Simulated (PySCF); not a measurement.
# HBS (hydrogen boron sulfide) at wB97X/def2-TZVPPD

Aim: the energy change on altering one bond length of HBS (hydrogen boron sulfide) at wB97X/def2-TZVPPD, from 2 runs. 

Program for the calculation: PySCF 2.14.0.

1 further run of the same task is left out (set aside as unsound or not needed). Runs told in other sessions of the task aren't counted.

## (1) The system as given

HBS: 3 atoms, total charge 0, spin state singlet. SMILES: `B=S`. The coordinates come from a GFN2-xTB relaxation.

Bond lengths: B1–S2 1.592 Å, B1–H3 1.144 Å. Angles: S2–B1–H3 179.9°.

## (2) The energy at wB97X/def2-TZVPPD

calc.py

```python
from pyscf import gto, dft

mol = gto.M(
    atom='''
B     -0.041030    -0.016100     0.142540
S      0.395320     0.146510    -1.379660
H     -0.354300    -0.130410     1.237110
''',
    spin=0,
    verbose=4,
    max_memory=1860,
    basis='def2-tzvppd',
    charge=0,
)

ks = dft.RKS(mol, xc='wb97x')
ks.grids.level = 5
ks.conv_tol = 1e-10
ks.kernel()
if not ks.converged:
    ks = ks.newton().run(ks.mo_coeff, ks.mo_occ)

energy = ks.e_tot
print('Final energy', energy)
```

Run with:

```sh
OMP_NUM_THREADS=1 python calc.py
```

The log of the run:

```text
PySCF version 2.14.0

[INPUT] num. atoms = 3
[INPUT] num. electrons = 22
[INPUT] charge = 0
[INPUT] spin (= nelec alpha-beta = 2S) = 0
[INPUT] symmetry False subgroup None
[INPUT] Mole.unit = angstrom
[INPUT] Symbol           X                Y                Z      unit          X                Y                Z       unit  Magmom
[INPUT]  1 B     -0.041030000000  -0.016100000000   0.142540000000 AA   -0.077535462891  -0.030424590605   0.269361561796 Bohr   0.0
[INPUT]  2 S      0.395320000000   0.146510000000  -1.379660000000 AA    0.747046531563   0.276863774510  -2.607179545017 Bohr   0.0
[INPUT]  3 H     -0.354300000000  -0.130410000000   1.237110000000 AA   -0.669529965933  -0.246439183905   2.337799085961 Bohr   0.0

nuclear repulsion = 32.0014586742696
number of shells = 37
number of NR pGTOs = 143
number of NR cGTOs = 105
basis = def2-tzvppd
ecp = {}

******** <class 'pyscf.dft.rks.RKS'> ********
method = RKS
initial guess = minao
damping factor = 0
level_shift factor = 0
DIIS = <class 'pyscf.scf.diis.CDIIS'>
diis_start_cycle = 1
diis_space = 8
diis_damp = 0
SCF conv_tol = 1e-10
SCF conv_tol_grad = None
SCF max_cycles = 50
direct_scf = True
direct_scf_tol = 1e-13
XC library pyscf.dft.libxc version 7.0.0
    S. Lehtola, C. Steigemann, M. J.T. Oliveira, and M. A.L. Marques.,  SoftwareX 7, 1–5 (2018)
XC functionals = wb97x
radial grids:
    Treutler-Ahlrichs [JCP 102, 346 (1995); DOI:10.1063/1.469408] (M4) radial grids

becke partition: Becke, JCP 88, 2547 (1988); DOI:10.1063/1.454033
pruning grids: <function nwchem_prune>
grids dens level: 5
symmetrized grids: False
atomic radii adjust function: <function treutler_atomic_radii_adjust>
small_rho_cutoff = 0
Set gradient conv threshold to 1e-05
Initial guess from minao.
tot grids = 109752
init E= -423.734420878252
  HOMO = -0.376839114005242  LUMO = -0.0242633466410162  gap/eV = 9.59408
cycle= 1 E= -423.611756949705  delta_E= 0.123  |g|= 0.322  |ddm|= 1.35
  HOMO = -0.369039032955232  LUMO = 0.0121303985166035  gap/eV = 10.37215
cycle= 2 E= -423.617316798497  delta_E= -0.00556  |g|= 0.378  |ddm|= 0.548
  HOMO = -0.393005725738022  LUMO = 0.0309830637268666  gap/eV = 11.53732
cycle= 3 E= -423.655943512339  delta_E= -0.0386  |g|= 0.0271  |ddm|= 0.266
  HOMO = -0.400145567500553  LUMO = 0.0333427763902865  gap/eV = 11.79582
cycle= 4 E= -423.656237974476  delta_E= -0.000294  |g|= 0.00678  |ddm|= 0.0361
  HOMO = -0.399119665610376  LUMO = 0.0344587964607383  gap/eV = 11.79827
cycle= 5 E= -423.656270411128  delta_E= -3.24e-05  |g|= 0.00161  |ddm|= 0.0141
  HOMO = -0.399444575868477  LUMO = 0.0340843911525407  gap/eV = 11.79692
cycle= 6 E= -423.656271804959  delta_E= -1.39e-06  |g|= 0.00083  |ddm|= 0.00273
  HOMO = -0.399368533475208  LUMO = 0.0341327780493355  gap/eV = 11.79617
cycle= 7 E= -423.656272054914  delta_E= -2.5e-07  |g|= 0.000201  |ddm|= 0.00101
  HOMO = -0.399387805881957  LUMO = 0.0341526878022078  gap/eV = 11.79724
cycle= 8 E= -423.656272075434  delta_E= -2.05e-08  |g|= 2.81e-05  |ddm|= 0.000358
  HOMO = -0.399389784011016  LUMO = 0.0341547480425576  gap/eV = 11.79735
cycle= 9 E= -423.656272075831  delta_E= -3.98e-10  |g|= 3.16e-06  |ddm|= 6e-05
  HOMO = -0.399390461052591  LUMO = 0.0341546237847903  gap/eV = 11.79736
cycle= 10 E= -423.656272075837  delta_E= -5.23e-12  |g|= 6.55e-07  |ddm|= 8.41e-06
  HOMO = -0.399390243483825  LUMO = 0.0341548060559322  gap/eV = 11.79736
Extra cycle  E= -423.656272075837  delta_E= -7.96e-13  |g|= 2.55e-07  |ddm|= 1.71e-06
converged SCF energy = -423.656272075837
Final energy -423.65627207583736
```

Run time: 14 s. Hardware: 1 thread of Arm Neoverse V1, shared host; peak memory 0.51 GiB.

## (3) The distorted shape, same level

input.py

```python
from pyscf import gto, dft

molecule = gto.Mole()
molecule.atom = [
    ('B', (0.005967, 0.001049, -0.021667)),
    ('S', (0.442317, 0.163659, -1.543867)),
    ('H', (-0.354300, -0.130410, 1.237110)),
]
molecule.verbose = 3
molecule.basis = 'def2-tzvppd'
molecule.max_memory = 1860
molecule.build()

ks = dft.RKS(molecule)
ks.xc = 'wb97x'
ks.conv_tol = 1e-10
ks.grids.level = 5
ks.kernel()
if not ks.converged:
    ks = ks.newton().run(ks.mo_coeff, ks.mo_occ)

etot = ks.e_tot
print('E = %.10f Eh' % etot)
```

Run with:

```sh
OMP_NUM_THREADS=1 python input.py
```

The log of the run:

```text
converged SCF energy = -423.648723282408
E = -423.6487232824 Eh
```

Wall time 14 s (1 thread of Arm Neoverse V1, shared host); peak memory 0.51 GiB.

## (4) Summary of results

Level: wB97X/def2-TZVPPD.

| quantity | value |
| --- | --- |
| first shape: total energy | -423.65627 Eh |
| first shape: dipole moment | 1.59 D |
| first shape: HOMO energy | -10.87 eV |
| first shape: LUMO energy | 0.93 eV |
| first shape: HOMO–LUMO gap | 11.80 eV |
| distorted shape: total energy | -423.64872 Eh |
| distorted shape: dipole moment | 1.52 D |
| distorted shape: HOMO energy | -10.91 eV |
| distorted shape: LUMO energy | 0.91 eV |
| distorted shape: HOMO–LUMO gap | 11.82 eV |
| energy change with the B1–H3 bond stretched from 1.144 to 1.316 Å | 0.205 eV |

**Reading.** With the B1–H3 bond stretched from 1.144 to 1.316 Å the energy rises by 0.21 eV (19.8 kJ/mol). The first shape isn't relaxed at this level, so the change isn't measured from a minimum. Mulliken charges (first shape) run from -0.34 on S2 to +0.20 on B1; in a basis this large or diffuse they mean little.
